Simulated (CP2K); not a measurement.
**PBE0/TZV2P-MOLOPT-PBE0-GTH (core potential) run of HF (hydrogen fluoride)**

Aim: the vertical singlet–triplet gap of HF (hydrogen fluoride) at PBE0/TZV2P-MOLOPT-PBE0-GTH (core potential), from 2 runs. 

Program for the calculation: CP2K 2026.2.

9 further runs of the same task are left out: 8 that didn't finish, 1 set aside as unsound or not needed.

**The experiment to reproduce.**

NIST CCCBDB quotes, for the gas: dipole moment 1.82 D.

How close the calculation comes is told below.

## (1) The molecule

The species is HF (2 atoms), meant as a singlet with charge 0. As SMILES, `F`. Geometry: relaxed at PBE0-D4/def2-TZVP.

Bond lengths: F1–H2 0.920 Å.

## (2) A single-point energy at PBE0/TZV2P-MOLOPT-PBE0-GTH (core potential)

The input, molecule.xyz:

```xyz
2

F     -0.390000     0.144600    -0.196400
H      0.390000    -0.144600     0.196400
```

The input, calc.inp:

```
&GLOBAL
    PROJECT calc
    RUN_TYPE ENERGY
    PRINT_LEVEL MEDIUM
&END

&FORCE_EVAL
    METHOD Quickstep
    &DFT
        BASIS_SET_FILE_NAME BASIS_MOLOPT_UZH
        BASIS_SET_FILE_NAME BASIS_ADMM_UZH
        POTENTIAL_FILE_NAME POTENTIAL_UZH
        &QS
            METHOD GPW
            EPS_DEFAULT 1.0E-10
        &END
        &MGRID
            CUTOFF 400
            REL_CUTOFF 50
            NGRIDS 4
        &END
        &POISSON
            PERIODIC NONE
            POISSON_SOLVER MULTIPOLE
        &END
        &SCF
            SCF_GUESS ATOMIC
            EPS_SCF 1.0E-06
            MAX_SCF 80
            ADDED_MOS 3
            &DIAGONALIZATION
                ALGORITHM STANDARD
            &END
            &MIXING
                METHOD DIRECT_P_MIXING
                ALPHA 0.4
            &END
        &END
        &XC
            &XC_FUNCTIONAL
                &PBE
                    SCALE_X 0.75
                    SCALE_C 1.0
                &END
            &END
            &HF
                FRACTION 0.25
                &SCREENING
                    EPS_SCHWARZ 1.0E-09
                &END
                &MEMORY
                    MAX_MEMORY 1050
                &END
            &END
        &END
        &AUXILIARY_DENSITY_MATRIX_METHOD
            ADMM_TYPE ADMMS
            EXCH_CORRECTION_FUNC PBEX
        &END
        &PRINT
            &MOMENTS
                PERIODIC F
                REFERENCE COM
                MAX_MOMENT 1
            &END
            &MO ON
                ENERGIES T
                OCCUPATION_NUMBERS T
                NDIGITS 6
                &EACH
                    QS_SCF 0
                &END
                ADD_LAST NUMERIC
            &END
            &HIRSHFELD OFF
            &END
        &END
    &END
    &SUBSYS
        &CELL
            ABC 7.8 7.3 7.4
            PERIODIC NONE
        &END
        &TOPOLOGY
            COORD_FILE_NAME molecule.xyz
            COORD_FILE_FORMAT XYZ
            &CENTER_COORDINATES
            &END
        &END
        &KIND F
            BASIS_SET ORB TZV2P-MOLOPT-PBE0-GTH-q7
            BASIS_SET AUX_FIT admm-tzp-q7
            POTENTIAL GTH-PBE0-q7
        &END
        &KIND H
            BASIS_SET ORB TZV2P-MOLOPT-PBE0-GTH-q1
            BASIS_SET AUX_FIT admm-tzp-q1
            POTENTIAL GTH-PBE0-q1
        &END
    &END
&END
```

Command:

```bash
OMP_NUM_THREADS=1 cp2k.psmp -i calc.inp -o calc.out
```

Standard output:

```text
CP2K| version string:                                       CP2K version 2026.2
[...]
 GLOBAL| Method name                                                        CP2K
[...]
 GLOBAL| Run type                                                         ENERGY
[...]
 DFT| Spin restricted Kohn-Sham (RKS) calculation                            RKS
 DFT| Multiplicity                                                             1
[...]
 DFT| Charge                                                                   0
[...]
 FUNCTIONAL| PBE:
 QS| Method:                                                                 GPW
[...]
 QS| Density cutoff [a.u.]:                                                200.0
[...]
 QS| Relative density cutoff [a.u.]:                                        25.0
[...]
                             - Atoms:                                          2
[...]
                             - Spherical basis functions:                     43
[...]
 Number of electrons:                                                          8
[...]
     1 P_Mix/Diag. 0.40E+00    0.9     0.78158152       -24.4967374332 -2.45E+01
[...]
    12 DIIS/Diag.  0.18E-05    0.7     0.00000049       -24.7985221158 -1.70E-11
  *** SCF run converged in    12 steps ***
[...]
  Overlap energy of the core charge distribution:               0.00000000916083
  Self energy of the core charge distribution:                -67.00178500970780
  Core Hamiltonian energy:                                     18.67063237252304
  Hartree energy:                                              28.52338862184537
  Exchange-correlation energy:                                 -3.82060078716523
  Hartree-Fock Exchange energy:                                -1.17015732247762
  Total energy:                                               -24.79852211582140
[...]
                     Mulliken Population Analysis
 #  Atom  Element  Kind  Atomic population                           Net charge
       1     F        1          7.253257                             -0.253257
       2     H        2          0.746743                              0.253257
 # Total charge                              8.000000                 -0.000000
[...]
  Dipole moment [Debye]
    X=  0.1565242E+01 Y= -0.5810550E+00 Z=  0.7889651E+00  Total=      1.8466385
 ENERGY| Total FORCE_EVAL ( QS ) energy [hartree]            -24.798522115821399
[...]
```

Run time: 9.6 s. Hardware: 1 thread of Arm Neoverse V2, shared host; peak memory 0.46 GiB.

## (3) The triplet at the same level

The input, gas.inp:

```
&GLOBAL
   PROJECT gas
   RUN_TYPE ENERGY
   PRINT_LEVEL MEDIUM
&END GLOBAL

&FORCE_EVAL
   METHOD Quickstep
   &DFT
      BASIS_SET_FILE_NAME BASIS_MOLOPT_UZH
      BASIS_SET_FILE_NAME BASIS_ADMM_UZH
      POTENTIAL_FILE_NAME POTENTIAL_UZH
      MULTIPLICITY 3
      SPIN_POLARIZED T
      &QS
         METHOD GPW
         EPS_DEFAULT 1.0E-10
      &END QS
      &MGRID
         CUTOFF 400
         REL_CUTOFF 50
         NGRIDS 4
      &END MGRID
      &POISSON
         PERIODIC NONE
         POISSON_SOLVER MULTIPOLE
      &END POISSON
      &SCF
         SCF_GUESS ATOMIC
         EPS_SCF 1.0E-06
         MAX_SCF 40
         &OT
            MINIMIZER CG
            PRECONDITIONER FULL_SINGLE_INVERSE
            LINESEARCH 3PNT
         &END OT
         &OUTER_SCF
            EPS_SCF 1.0E-06
            MAX_SCF 10
         &END OUTER_SCF
      &END SCF
      &XC
         &XC_FUNCTIONAL
            &PBE
               SCALE_X 0.75
               SCALE_C 1.0
            &END PBE
         &END XC_FUNCTIONAL
         &HF
            FRACTION 0.25
            &SCREENING
               EPS_SCHWARZ 1.0E-09
            &END SCREENING
            &MEMORY
               MAX_MEMORY 1050
            &END MEMORY
         &END HF
      &END XC
      &AUXILIARY_DENSITY_MATRIX_METHOD
         ADMM_TYPE ADMMS
         EXCH_CORRECTION_FUNC PBEX
      &END AUXILIARY_DENSITY_MATRIX_METHOD
      &PRINT
         &MOMENTS
            PERIODIC F
            REFERENCE COM
            MAX_MOMENT 1
         &END MOMENTS
         &MO_CUBES
            NLUMO 1
            NHOMO -1
            WRITE_CUBE F
         &END MO_CUBES
         &HIRSHFELD OFF
         &END HIRSHFELD
      &END PRINT
   &END DFT
   &SUBSYS
      &CELL
         ABC 7.8 7.3 7.4
         PERIODIC NONE
      &END CELL
      &COORD
         UNIT bohr
         F     -0.7369932     0.2732544    -0.3711422
         H      0.7369932    -0.2732544     0.3711422
      &END COORD
      &TOPOLOGY
         &CENTER_COORDINATES
         &END CENTER_COORDINATES
      &END TOPOLOGY
      &KIND F
         BASIS_SET ORB TZV2P-MOLOPT-PBE0-GTH-q7
         BASIS_SET AUX_FIT admm-tzp-q7
         POTENTIAL GTH-PBE0-q7
      &END KIND
      &KIND H
         BASIS_SET ORB TZV2P-MOLOPT-PBE0-GTH-q1
         BASIS_SET AUX_FIT admm-tzp-q1
         POTENTIAL GTH-PBE0-q1
      &END KIND
   &END SUBSYS
&END FORCE_EVAL
```

Command:

```bash
OMP_NUM_THREADS=1 cp2k.psmp -i gas.inp > gas.out 2>&1
```

Standard output:

```text
CP2K| version string:                                       CP2K version 2026.2
[...]
 GLOBAL| Method name                                                        CP2K
[...]
 GLOBAL| Run type                                                         ENERGY
[...]
 DFT| Spin unrestricted (spin-polarized) Kohn-Sham calculation               UKS
 DFT| Multiplicity                                                             3
[...]
 DFT| Charge                                                                   0
[...]
 FUNCTIONAL| PBE:
 QS| Method:                                                                 GPW
[...]
 QS| Density cutoff [a.u.]:                                                200.0
[...]
 QS| Relative density cutoff [a.u.]:                                        25.0
[...]
                             - Atoms:                                          2
[...]
                             - Spherical basis functions:                     43
[...]
 Number of electrons:                                                          5
[...]
     1 OT CG       0.64E-01    2.3     0.07949074       -24.1323504371 -2.41E+01
[...]
    14 OT CG       0.23E+00    2.0     0.00000066       -24.4150215979 -9.93E-11
  *** SCF run converged in    14 steps ***
[...]
  Overlap energy of the core charge distribution:               0.00000000916083
  Self energy of the core charge distribution:                -67.00178500970780
  Core Hamiltonian energy:                                     18.64409235370299
  Hartree energy:                                              28.83013591141136
  Exchange-correlation energy:                                 -3.73834116050331
  Hartree-Fock Exchange energy:                                -1.14912370194939
  Total energy:                                               -24.41502159788532
[...]
                     Mulliken Population Analysis
 #  Atom  Element  Kind  Atomic population (alpha,beta) Net charge  Spin moment
       1     F        1         3.440664     2.743708     0.815627     0.696956
       2     H        2         1.559336     0.256292    -0.815627     1.303044
 # Total charge and spin        5.000000     3.000000     0.000000     2.000000
[...]
  Dipole moment [Debye]
    X= -0.2158670E+01 Y=  0.8037721E+00 Z= -0.1090463E+01  Total=      2.5485317
[...]
 HOMO - LUMO gap [eV] :    6.159826
 ENERGY| Total FORCE_EVAL ( QS ) energy [hartree]            -24.415021597885325
[...]
```

Wall time 4.3 min (1 thread of Arm Neoverse V2, shared host); peak memory 0.59 GiB.

## (4) Results

At PBE0/TZV2P-MOLOPT-PBE0-GTH (core potential):

| quantity | value |
| --- | --- |
| singlet: total energy | -24.79852 Eh |
| singlet: dipole moment | 1.85 D |
| singlet: HOMO energy | -11.72 eV |
| singlet: LUMO energy | 1.48 eV |
| singlet: HOMO–LUMO gap | 13.20 eV |
| triplet: total energy | -24.41502 Eh |
| triplet: dipole moment | 2.55 D |
| triplet: HOMO energy (highest over α and β) | -2.37 eV |
| triplet: ⟨S²⟩ | 2.002 |
| vertical energy of the triplet above the singlet | 10.436 eV |

In words: At this shape the triplet lies 10.44 eV (241 kcal/mol) above the singlet. At PBE0/TZV2P-MOLOPT-PBE0-GTH: Experiment gives 1.82 D for the dipole moment (NIST CCCBDB), so the computed value is 0.03 D (1.5 %) too high.
